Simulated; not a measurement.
# CH3+ (singlet): wB97M-V, B2PLYP over a scan of the distance C1–H4, cc-pVDZ

Aim: run CH3+ (singlet) with these functionals over a scan of the distance C1–H4, and hold them against the top wave-function level at the same points.

Computed with an electronic-structure code, Gaussian basis. Level: cc-pVDZ, all electrons in the functionals, frozen cores in the correlation of double hybrids and RPA.

The runs, in order: wB97M-V, B2PLYP, at 0.885 Å; 0.985 Å; 1.093 Å; 1.227 Å; 1.365 Å; 1.504 Å; 1.745 Å; 2.016 Å; 2.392 Å; 2.957 Å; 3.711 Å.

13 further runs of the same task are left out: 6 that didn't finish, 7 set aside as unsound or not needed.

### Step 1. The geometry

The geometry derives from a PBE0/def2-TZVP stationary point (not a proven minimum). One bond is set to the value named and the two fragments are kept rigid.

4 atoms, charge 1, spin multiplicity 1.

Atoms are counted from 1 here; the program's logs count them from 0.

Bond lengths: C1–H2 1.093 Å, C1–H3 1.093 Å, C1–H4 1.093 Å. Angles: H2–C1–H3 120.0°, H2–C1–H4 120.0°, H3–C1–H4 120.0°.

No dispersion term is added; wB97M-V holds VV10 nonlocal correlation.

The geometry shown and the zero of energy belong to the point 1.093 Å. The yardstick, FCI, and other wave-function levels (R restricted, U unrestricted, valence and pair active spaces) come from earlier runs.

### Step 2. wB97M-V, 0.885 Å

File in.yaml:

```yaml
crystal:
  periodic: [false, false, false]
  atoms:
    - {symbol: C, position_ang: [-0.006826, -0.012178, 0.000039]}
    - {symbol: H, position_ang: [1.086326, 0.001719, -0.000195]}
    - {symbol: H, position_ang: [-0.565438, 0.927566, -0.002764]}
    - {symbol: H, position_ang: [-0.439547, -0.784170, 0.002496]}
basis:
  gaussian: {orbitals: cc-pVDZ}
total_charge: 1
hamiltonian: {xc: {name: wB97M-V}}
output: {forces: true, orbitals: {seedname: orbitals}}
```

On the command line:

```sh
$ dft run in.yaml --threads 1 --pin off --events-out ev --progress --plain --max-ram 2393MiB
```

The program printed, shortened:

```text
Functional definition: wB97M-V
  name "wB97M-V"
  cite "Mardirossian & Head-Gordon, J. Chem. Phys. 144, 214110 (2016) doi:10.1063/1.4952647"
  cite "Becke, J. Chem. Phys. 107, 8554 (1997) doi:10.1063/1.475007"
  cite "Vydrov & Van Voorhis, J. Chem. Phys. 133, 244103 (2010) doi:10.1063/1.3521275"
  # Of w^i u^j: cxij and so on, Table III.
[...]
  gx(w, u) = 1 - cx + cx01*u + cx10*w
  gss(w, u) = css00 + css04*u^4 + css10*w + css20*w^2 + css43*w^4*u^3
  gos(w, u) = cos00 + cos10*w + (cos20 + cos21*u)*w^2 + (cos60 + cos61*u)*w^6
[...]
      + integral(e_c_pw_mod_opposite_spin*gos(b97_w_opposite, b97_u_opposite)) + vv10(b, c)
259 factors; integrals over basis functions are off by at most 9.5e-4 eV
99 factors; integrals over basis functions are off by at most 1.7e-6 eV
[...]
mean field -1072.11332396 eV, -39.3994379511 hartree, gradient 5.8e-5 eV, S^2 0.000000; 0 other end points of the search recorded, 0 dependent functions left out
[...]
reference -1072.11334462 eV, -39.3994387102 hartree; 4, 4 occupied and 25, 25 virtual orbitals, 259 factors
Total energy: -1072.11334462 eV, -39.3994387102 hartree
Atom 0 at    -0.006826    -0.012178     0.000039 Å, force     6.871402    12.258863    -0.039025 eV/Å
Atom 1 at     1.086326     0.001719    -0.000195 Å, force     0.236562     0.068618    -0.000253 eV/Å
Atom 2 at    -0.565438     0.927566    -0.002764 Å, force    -0.064917     0.237603    -0.000722 eV/Å
Atom 3 at    -0.439547    -0.784170     0.002496 Å, force    -7.043046   -12.565084     0.040000 eV/Å
Dipole moment:     0.015727     0.028057    -0.000089 e Å
```

Run time: 0.72 s. Hardware: 1 thread of Intel Xeon Platinum 8488C, shared host.

### Step 3. wB97M-V, 0.985 Å

File in.yaml:

```yaml
crystal:
  periodic: [false, false, false]
  atoms:
    - {symbol: C, position_ang: [-0.003548, -0.006330, 0.000020]}
    - {symbol: H, position_ang: [1.089604, 0.007567, -0.000213]}
    - {symbol: H, position_ang: [-0.562160, 0.933414, -0.002782]}
    - {symbol: H, position_ang: [-0.485164, -0.865553, 0.002755]}
basis:
  gaussian: {orbitals: cc-pVDZ}
total_charge: 1
hamiltonian: {xc: {name: wB97M-V}}
output: {orbitals: {seedname: orbitals}}
```

The command is unchanged.

The program printed, shortened:

```text
Functional definition: wB97M-V
  name "wB97M-V"
  cite "Mardirossian & Head-Gordon, J. Chem. Phys. 144, 214110 (2016) doi:10.1063/1.4952647"
  cite "Becke, J. Chem. Phys. 107, 8554 (1997) doi:10.1063/1.475007"
  cite "Vydrov & Van Voorhis, J. Chem. Phys. 133, 244103 (2010) doi:10.1063/1.3521275"
  # Of w^i u^j: cxij and so on, Table III.
[...]
  gx(w, u) = 1 - cx + cx01*u + cx10*w
  gss(w, u) = css00 + css04*u^4 + css10*w + css20*w^2 + css43*w^4*u^3
  gos(w, u) = cos00 + cos10*w + (cos20 + cos21*u)*w^2 + (cos60 + cos61*u)*w^6
[...]
      + integral(e_c_pw_mod_opposite_spin*gos(b97_w_opposite, b97_u_opposite)) + vv10(b, c)
354 factors; their error is unknown
99 factors; integrals over basis functions are off by at most 1.6e-6 eV
[...]
mean field -1073.07859696 eV, -39.4349110795 hartree, gradient 1.2e-5 eV, S^2 0.000000; 0 other end points of the search recorded, 0 dependent functions left out
reference -1073.07861763 eV, -39.4349118393 hartree; 4, 4 occupied and 25, 25 virtual orbitals, 354 factors
Total energy: -1073.07861763 eV, -39.4349118393 hartree
```

Run time: 0.54 s. Hardware: 1 thread of Intel Xeon Platinum 8488C, shared host.

### Step 4. wB97M-V, 1.093 Å

File in.yaml:

```yaml
crystal:
  periodic: [false, false, false]
  atoms:
    - {symbol: C, position_ang: [0.000000, 0.000000, 0.000000]}
    - {symbol: H, position_ang: [1.093152, 0.013897, -0.000233]}
    - {symbol: H, position_ang: [-0.558612, 0.939744, -0.002802]}
    - {symbol: H, position_ang: [-0.534540, -0.953642, 0.003036]}
basis:
  gaussian: {orbitals: cc-pVDZ}
total_charge: 1
hamiltonian: {xc: {name: wB97M-V}}
output: {forces: true, orbitals: {seedname: orbitals}}
```

The command is unchanged.

The program printed, shortened:

```text
Functional definition: wB97M-V
  name "wB97M-V"
  cite "Mardirossian & Head-Gordon, J. Chem. Phys. 144, 214110 (2016) doi:10.1063/1.4952647"
  cite "Becke, J. Chem. Phys. 107, 8554 (1997) doi:10.1063/1.475007"
  cite "Vydrov & Van Voorhis, J. Chem. Phys. 133, 244103 (2010) doi:10.1063/1.3521275"
  # Of w^i u^j: cxij and so on, Table III.
[...]
  gx(w, u) = 1 - cx + cx01*u + cx10*w
  gss(w, u) = css00 + css04*u^4 + css10*w + css20*w^2 + css43*w^4*u^3
  gos(w, u) = cos00 + cos10*w + (cos20 + cos21*u)*w^2 + (cos60 + cos61*u)*w^6
[...]
      + integral(e_c_pw_mod_opposite_spin*gos(b97_w_opposite, b97_u_opposite)) + vv10(b, c)
259 factors; integrals over basis functions are off by at most 1.5e-3 eV
99 factors; integrals over basis functions are off by at most 1.5e-6 eV
[...]
mean field -1073.37308657 eV, -39.4457333730 hartree, gradient 1.6e-5 eV, S^2 0.000000; 0 other end points of the search recorded, 0 dependent functions left out
[...]
reference -1073.37310750 eV, -39.4457341421 hartree; 4, 4 occupied and 25, 25 virtual orbitals, 259 factors
Total energy: -1073.37310750 eV, -39.4457341421 hartree
Atom 0 at     0.000000     0.000000     0.000000 Å, force    -0.000029    -0.000000     0.000000 eV/Å
Atom 1 at     1.093152     0.013897    -0.000233 Å, force     0.294276     0.003741    -0.000063 eV/Å
Atom 2 at    -0.558612     0.939744    -0.002802 Å, force    -0.150364     0.252965    -0.000754 eV/Å
Atom 3 at    -0.534540    -0.953642     0.003036 Å, force    -0.143884    -0.256706     0.000817 eV/Å
Dipole moment:    -0.000000    -0.000000     0.000000 e Å
```

It took 0.74 s on 1 thread of Intel Xeon Platinum 8488C, shared host.

### Step 5. wB97M-V, 1.227 Å

File in.yaml:

```yaml
crystal:
  periodic: [false, false, false]
  atoms:
    - {symbol: C, position_ang: [0.004385, 0.007822, -0.000025]}
    - {symbol: H, position_ang: [1.097537, 0.021720, -0.000258]}
    - {symbol: H, position_ang: [-0.554228, 0.947566, -0.002827]}
    - {symbol: H, position_ang: [-0.595557, -1.062499, 0.003382]}
basis:
  gaussian: {orbitals: cc-pVDZ}
total_charge: 1
hamiltonian: {xc: {name: wB97M-V}}
output: {forces: true, orbitals: {seedname: orbitals}}
```

Launched as before.

The program printed, shortened:

```text
Functional definition: wB97M-V
  name "wB97M-V"
  cite "Mardirossian & Head-Gordon, J. Chem. Phys. 144, 214110 (2016) doi:10.1063/1.4952647"
  cite "Becke, J. Chem. Phys. 107, 8554 (1997) doi:10.1063/1.475007"
  cite "Vydrov & Van Voorhis, J. Chem. Phys. 133, 244103 (2010) doi:10.1063/1.3521275"
  # Of w^i u^j: cxij and so on, Table III.
[...]
  gx(w, u) = 1 - cx + cx01*u + cx10*w
  gss(w, u) = css00 + css04*u^4 + css10*w + css20*w^2 + css43*w^4*u^3
  gos(w, u) = cos00 + cos10*w + (cos20 + cos21*u)*w^2 + (cos60 + cos61*u)*w^6
[...]
      + integral(e_c_pw_mod_opposite_spin*gos(b97_w_opposite, b97_u_opposite)) + vv10(b, c)
260 factors; integrals over basis functions are off by at most 1.6e-3 eV
99 factors; integrals over basis functions are off by at most 1.8e-6 eV
[...]
mean field -1073.15769983 eV, -39.4378180562 hartree, gradient 6.2e-5 eV, S^2 0.000000; 0 other end points of the search recorded, 0 dependent functions left out
[...]
reference -1073.15772126 eV, -39.4378188439 hartree; 4, 4 occupied and 25, 25 virtual orbitals, 260 factors
Total energy: -1073.15772126 eV, -39.4378188439 hartree
Atom 0 at     0.004385     0.007822    -0.000025 Å, force    -1.622808    -2.895160     0.009215 eV/Å
Atom 1 at     1.097537     0.021720    -0.000258 Å, force     0.325900    -0.042132     0.000073 eV/Å
Atom 2 at    -0.554228     0.947566    -0.002827 Å, force    -0.206013     0.256016    -0.000754 eV/Å
Atom 3 at    -0.595557    -1.062499     0.003382 Å, force     1.502922     2.681277    -0.008534 eV/Å
Dipole moment:    -0.012905    -0.023024     0.000073 e Å
```

It took 0.69 s on 1 thread of Intel Xeon Platinum 8488C, shared host.

From 1.093 Å: +5.0 kcal/mol.

### Step 6. wB97M-V, 1.365 Å

File in.yaml:

```yaml
crystal:
  periodic: [false, false, false]
  atoms:
    - {symbol: C, position_ang: [0.008908, 0.015893, -0.000051]}
    - {symbol: H, position_ang: [1.102060, 0.029790, -0.000284]}
    - {symbol: H, position_ang: [-0.549704, 0.955637, -0.002853]}
    - {symbol: H, position_ang: [-0.658508, -1.174807, 0.003740]}
basis:
  gaussian: {orbitals: cc-pVDZ}
total_charge: 1
hamiltonian: {xc: {name: wB97M-V}}
output: {forces: true, orbitals: {seedname: orbitals}}
```

Same command.

The program printed, shortened:

```text
Functional definition: wB97M-V
  name "wB97M-V"
  cite "Mardirossian & Head-Gordon, J. Chem. Phys. 144, 214110 (2016) doi:10.1063/1.4952647"
  cite "Becke, J. Chem. Phys. 107, 8554 (1997) doi:10.1063/1.475007"
  cite "Vydrov & Van Voorhis, J. Chem. Phys. 133, 244103 (2010) doi:10.1063/1.3521275"
  # Of w^i u^j: cxij and so on, Table III.
[...]
  gx(w, u) = 1 - cx + cx01*u + cx10*w
  gss(w, u) = css00 + css04*u^4 + css10*w + css20*w^2 + css43*w^4*u^3
  gos(w, u) = cos00 + cos10*w + (cos20 + cos21*u)*w^2 + (cos60 + cos61*u)*w^6
[...]
      + integral(e_c_pw_mod_opposite_spin*gos(b97_w_opposite, b97_u_opposite)) + vv10(b, c)
261 factors; integrals over basis functions are off by at most 1.3e-3 eV
99 factors; integrals over basis functions are off by at most 2.7e-6 eV
[...]
mean field -1072.61638277 eV, -39.4179250215 hartree, gradient 1.0e-5 eV, S^2 0.000000; 0 other end points of the search recorded, 0 dependent functions left out
[...]
reference -1072.61640481 eV, -39.4179258313 hartree; 4, 4 occupied and 25, 25 virtual orbitals, 261 factors
Total energy: -1072.61640481 eV, -39.4179258313 hartree
Atom 0 at     0.008908     0.015893    -0.000051 Å, force    -2.315102    -4.130240     0.013149 eV/Å
Atom 1 at     1.102060     0.029790    -0.000284 Å, force     0.355269    -0.085780     0.000203 eV/Å
Atom 2 at    -0.549704     0.955637    -0.002853 Å, force    -0.258573     0.258291    -0.000752 eV/Å
Atom 3 at    -0.658508    -1.174807     0.003740 Å, force     2.218405     3.957729    -0.012599 eV/Å
Dipole moment:    -0.029031    -0.051792     0.000165 e Å
```

Run time: 0.69 s. Hardware: 1 thread of Intel Xeon Platinum 8488C, shared host.

From 1.093 Å: +17.4 kcal/mol.

### Step 7. wB97M-V, 1.504 Å

File in.yaml:

```yaml
crystal:
  periodic: [false, false, false]
  atoms:
    - {symbol: C, position_ang: [0.013465, 0.024022, -0.000076]}
    - {symbol: H, position_ang: [1.106617, 0.037919, -0.000310]}
    - {symbol: H, position_ang: [-0.545148, 0.963766, -0.002879]}
    - {symbol: H, position_ang: [-0.721916, -1.287929, 0.004100]}
basis:
  gaussian: {orbitals: cc-pVDZ}
total_charge: 1
hamiltonian: {xc: {name: wB97M-V}}
output: {orbitals: {seedname: orbitals}}
```

Same command.

The program printed, shortened:

```text
Functional definition: wB97M-V
  name "wB97M-V"
  cite "Mardirossian & Head-Gordon, J. Chem. Phys. 144, 214110 (2016) doi:10.1063/1.4952647"
  cite "Becke, J. Chem. Phys. 107, 8554 (1997) doi:10.1063/1.475007"
  cite "Vydrov & Van Voorhis, J. Chem. Phys. 133, 244103 (2010) doi:10.1063/1.3521275"
  # Of w^i u^j: cxij and so on, Table III.
[...]
  gx(w, u) = 1 - cx + cx01*u + cx10*w
  gss(w, u) = css00 + css04*u^4 + css10*w + css20*w^2 + css43*w^4*u^3
  gos(w, u) = cos00 + cos10*w + (cos20 + cos21*u)*w^2 + (cos60 + cos61*u)*w^6
[...]
      + integral(e_c_pw_mod_opposite_spin*gos(b97_w_opposite, b97_u_opposite)) + vv10(b, c)
354 factors; their error is unknown
99 factors; integrals over basis functions are off by at most 7.7e-6 eV
[...]
mean field -1071.94646250 eV, -39.3933059054 hartree, gradient 3.4e-5 eV, S^2 0.000000; 0 other end points of the search recorded, 0 dependent functions left out
reference -1071.94648516 eV, -39.3933067380 hartree; 4, 4 occupied and 25, 25 virtual orbitals, 354 factors
Total energy: -1071.94648516 eV, -39.3933067380 hartree
```

Wall time 0.54 s (1 thread of Intel Xeon Platinum 8488C, shared host).

From 1.093 Å: +32.9 kcal/mol.

### Step 8. wB97M-V, 1.745 Å

File in.yaml:

```yaml
crystal:
  periodic: [false, false, false]
  atoms:
    - {symbol: C, position_ang: [0.021365, 0.038116, -0.000121]}
    - {symbol: H, position_ang: [1.114517, 0.052013, -0.000355]}
    - {symbol: H, position_ang: [-0.537248, 0.977859, -0.002924]}
    - {symbol: H, position_ang: [-0.831853, -1.484061, 0.004724]}
basis:
  gaussian: {orbitals: cc-pVDZ}
total_charge: 1
magnetization: {spin_polarized: true, initial_magnetization: 0}
hamiltonian: {xc: {name: wB97M-V}}
output: {orbitals: {seedname: orbitals}}
```

Same command.

The program printed, shortened:

```text
Functional definition: wB97M-V
  name "wB97M-V"
  cite "Mardirossian & Head-Gordon, J. Chem. Phys. 144, 214110 (2016) doi:10.1063/1.4952647"
  cite "Becke, J. Chem. Phys. 107, 8554 (1997) doi:10.1063/1.475007"
  cite "Vydrov & Van Voorhis, J. Chem. Phys. 133, 244103 (2010) doi:10.1063/1.3521275"
  # Of w^i u^j: cxij and so on, Table III.
[...]
  gx(w, u) = 1 - cx + cx01*u + cx10*w
  gss(w, u) = css00 + css04*u^4 + css10*w + css20*w^2 + css43*w^4*u^3
  gos(w, u) = cos00 + cos10*w + (cos20 + cos21*u)*w^2 + (cos60 + cos61*u)*w^6
[...]
      + integral(e_c_pw_mod_opposite_spin*gos(b97_w_opposite, b97_u_opposite)) + vv10(b, c)
265 factors; integrals over basis functions are off by at most 1.5e-3 eV
99 factors; integrals over basis functions are off by at most 1.8e-5 eV
[...]
mean field -1070.76064011 eV, -39.3497277363 hartree, gradient 1.3e-5 eV, S^2 0.000000; 0 other end points of the search recorded, 0 dependent functions left out
reference -1070.76066380 eV, -39.3497286070 hartree; 4, 4 occupied and 25, 25 virtual orbitals, 265 factors
Total energy: -1070.76066380 eV, -39.3497286070 hartree
```

Wall time 0.84 s (1 thread of Intel Xeon Platinum 8488C, shared host).

From the report: ⟨S²⟩ of the determinant 0.000 (pure singlet: 0.00).

From 1.093 Å: +60.2 kcal/mol.

### Step 9. wB97M-V, 2.016 Å

File in.yaml:

```yaml
crystal:
  periodic: [false, false, false]
  atoms:
    - {symbol: C, position_ang: [0.030248, 0.053964, -0.000172]}
    - {symbol: H, position_ang: [1.123400, 0.067861, -0.000405]}
    - {symbol: H, position_ang: [-0.528364, 0.993708, -0.002974]}
    - {symbol: H, position_ang: [-0.955475, -1.704608, 0.005427]}
basis:
  gaussian: {orbitals: cc-pVDZ}
total_charge: 1
magnetization: {spin_polarized: true, initial_magnetization: 0}
hamiltonian: {xc: {name: wB97M-V}}
output: {forces: true, orbitals: {seedname: orbitals}}
```

Same command.

The program printed, shortened:

```text
Functional definition: wB97M-V
  name "wB97M-V"
  cite "Mardirossian & Head-Gordon, J. Chem. Phys. 144, 214110 (2016) doi:10.1063/1.4952647"
  cite "Becke, J. Chem. Phys. 107, 8554 (1997) doi:10.1063/1.475007"
  cite "Vydrov & Van Voorhis, J. Chem. Phys. 133, 244103 (2010) doi:10.1063/1.3521275"
  # Of w^i u^j: cxij and so on, Table III.
[...]
  gx(w, u) = 1 - cx + cx01*u + cx10*w
  gss(w, u) = css00 + css04*u^4 + css10*w + css20*w^2 + css43*w^4*u^3
  gos(w, u) = cos00 + cos10*w + (cos20 + cos21*u)*w^2 + (cos60 + cos61*u)*w^6
[...]
      + integral(e_c_pw_mod_opposite_spin*gos(b97_w_opposite, b97_u_opposite)) + vv10(b, c)
263 factors; integrals over basis functions are off by at most 1.4e-3 eV
99 factors; integrals over basis functions are off by at most 2.0e-5 eV
[...]
mean field -1069.58289882 eV, -39.3064465423 hartree, gradient 6.4e-6 eV, S^2 0.000000; 1 other end points of the search recorded, 0 dependent functions left out
[...]
reference -1069.58292356 eV, -39.3064474514 hartree; 4, 4 occupied and 25, 25 virtual orbitals, 263 factors
Total energy: -1069.58292356 eV, -39.3064474514 hartree
Atom 0 at     0.030248     0.053964    -0.000172 Å, force    -1.985966    -3.543046     0.011280 eV/Å
Atom 1 at     1.123400     0.067861    -0.000405 Å, force     0.437525    -0.171479     0.000453 eV/Å
Atom 2 at    -0.528364     0.993708    -0.002974 Å, force    -0.374603     0.283735    -0.000810 eV/Å
Atom 3 at    -0.955475    -1.704608     0.005427 Å, force     1.923044     3.430791    -0.010922 eV/Å
Dipole moment:    -0.145218    -0.259075     0.000825 e Å
```

Wall time 1.4 s (1 thread of Intel Xeon Platinum 8488C, shared host).

From the report: ⟨S²⟩ of the determinant 0.000 (pure singlet: 0.00).

From 1.093 Å: +87.4 kcal/mol.

### Step 10. wB97M-V, 2.392 Å

File in.yaml:

```yaml
crystal:
  periodic: [false, false, false]
  atoms:
    - {symbol: C, position_ang: [0.042573, 0.075953, -0.000242]}
    - {symbol: H, position_ang: [1.135725, 0.089850, -0.000475]}
    - {symbol: H, position_ang: [-0.516039, 1.015697, -0.003044]}
    - {symbol: H, position_ang: [-1.126995, -2.010607, 0.006401]}
basis:
  gaussian: {orbitals: cc-pVDZ}
total_charge: 1
magnetization: {spin_polarized: true, initial_magnetization: 0}
hamiltonian: {xc: {name: wB97M-V}}
output: {forces: true, orbitals: {seedname: orbitals}}
```

Launched as before.

The program printed, shortened:

```text
Functional definition: wB97M-V
  name "wB97M-V"
  cite "Mardirossian & Head-Gordon, J. Chem. Phys. 144, 214110 (2016) doi:10.1063/1.4952647"
  cite "Becke, J. Chem. Phys. 107, 8554 (1997) doi:10.1063/1.475007"
  cite "Vydrov & Van Voorhis, J. Chem. Phys. 133, 244103 (2010) doi:10.1063/1.3521275"
  # Of w^i u^j: cxij and so on, Table III.
[...]
  gx(w, u) = 1 - cx + cx01*u + cx10*w
  gss(w, u) = css00 + css04*u^4 + css10*w + css20*w^2 + css43*w^4*u^3
  gos(w, u) = cos00 + cos10*w + (cos20 + cos21*u)*w^2 + (cos60 + cos61*u)*w^6
[...]
      + integral(e_c_pw_mod_opposite_spin*gos(b97_w_opposite, b97_u_opposite)) + vv10(b, c)
261 factors; integrals over basis functions are off by at most 1.4e-3 eV
99 factors; integrals over basis functions are off by at most 2.3e-5 eV
[...]
mean field -1068.55227304 eV, -39.2685717435 hartree, gradient 2.3e-5 eV, S^2 0.460690; 3 other end points of the search recorded, 0 dependent functions left out
[...]
reference -1068.55229859 eV, -39.2685726824 hartree; 4, 4 occupied and 25, 25 virtual orbitals, 261 factors
Total energy: -1068.55229859 eV, -39.2685726824 hartree
Atom 0 at     0.042573     0.075953    -0.000242 Å, force    -0.810224    -1.445475     0.004602 eV/Å
Atom 1 at     1.135725     0.089850    -0.000475 Å, force     0.514135    -0.324037     0.000910 eV/Å
Atom 2 at    -0.516039     1.015697    -0.003044 Å, force    -0.544720     0.269473    -0.000737 eV/Å
Atom 3 at    -1.126995    -2.010607     0.006401 Å, force     0.840809     1.500039    -0.004775 eV/Å
Dipole moment:    -0.121551    -0.216853     0.000690 e Å
```

It took 2.4 s on 1 thread of Intel Xeon Platinum 8488C, shared host.

From the report: ⟨S²⟩ of the determinant 0.461 (pure singlet: 0.00).

From 1.093 Å: +111.2 kcal/mol.

### Step 11. wB97M-V, 2.957 Å

File in.yaml:

```yaml
crystal:
  periodic: [false, false, false]
  atoms:
    - {symbol: C, position_ang: [0.061094, 0.108995, -0.000347]}
    - {symbol: H, position_ang: [1.154246, 0.122892, -0.000580]}
    - {symbol: H, position_ang: [-0.497518, 1.048738, -0.003149]}
    - {symbol: H, position_ang: [-1.384731, -2.470419, 0.007865]}
basis:
  gaussian: {orbitals: cc-pVDZ}
total_charge: 1
magnetization: {spin_polarized: true, initial_magnetization: 0}
hamiltonian: {xc: {name: wB97M-V}}
output: {forces: true, orbitals: {seedname: orbitals}}
```

Same command.

The program printed, shortened:

```text
Functional definition: wB97M-V
  name "wB97M-V"
  cite "Mardirossian & Head-Gordon, J. Chem. Phys. 144, 214110 (2016) doi:10.1063/1.4952647"
  cite "Becke, J. Chem. Phys. 107, 8554 (1997) doi:10.1063/1.475007"
  cite "Vydrov & Van Voorhis, J. Chem. Phys. 133, 244103 (2010) doi:10.1063/1.3521275"
  # Of w^i u^j: cxij and so on, Table III.
[...]
  gx(w, u) = 1 - cx + cx01*u + cx10*w
  gss(w, u) = css00 + css04*u^4 + css10*w + css20*w^2 + css43*w^4*u^3
  gos(w, u) = cos00 + cos10*w + (cos20 + cos21*u)*w^2 + (cos60 + cos61*u)*w^6
[...]
      + integral(e_c_pw_mod_opposite_spin*gos(b97_w_opposite, b97_u_opposite)) + vv10(b, c)
262 factors; integrals over basis functions are off by at most 1.4e-3 eV
99 factors; integrals over basis functions are off by at most 4.9e-5 eV
[...]
mean field -1067.95448081 eV, -39.2466032842 hartree, gradient 5.4e-5 eV, S^2 0.756094; 4 other end points of the search recorded, 0 dependent functions left out
[...]
reference -1067.95450768 eV, -39.2466042719 hartree; 4, 4 occupied and 25, 25 virtual orbitals, 262 factors
Total energy: -1067.95450768 eV, -39.2466042719 hartree
Atom 0 at     0.061094     0.108995    -0.000347 Å, force    -0.156737    -0.279626     0.000890 eV/Å
Atom 1 at     1.154246     0.122892    -0.000580 Å, force     0.585611    -0.511505     0.001476 eV/Å
Atom 2 at    -0.497518     1.048738    -0.003149 Å, force    -0.741937     0.232612    -0.000588 eV/Å
Atom 3 at    -1.384731    -2.470419     0.007865 Å, force     0.313063     0.558518    -0.001778 eV/Å
Dipole moment:    -0.036394    -0.064929     0.000207 e Å
```

It took 3.5 s on 1 thread of Intel Xeon Platinum 8488C, shared host.

From the report: ⟨S²⟩ of the determinant 0.756 (pure singlet: 0.00). The determinant is far from a pure spin state, so its energy mixes those of several spin states (harmless only where they are near-degenerate, as at dissociation).

From 1.093 Å: +125.0 kcal/mol.

(Part 1 of 2 ends here.)
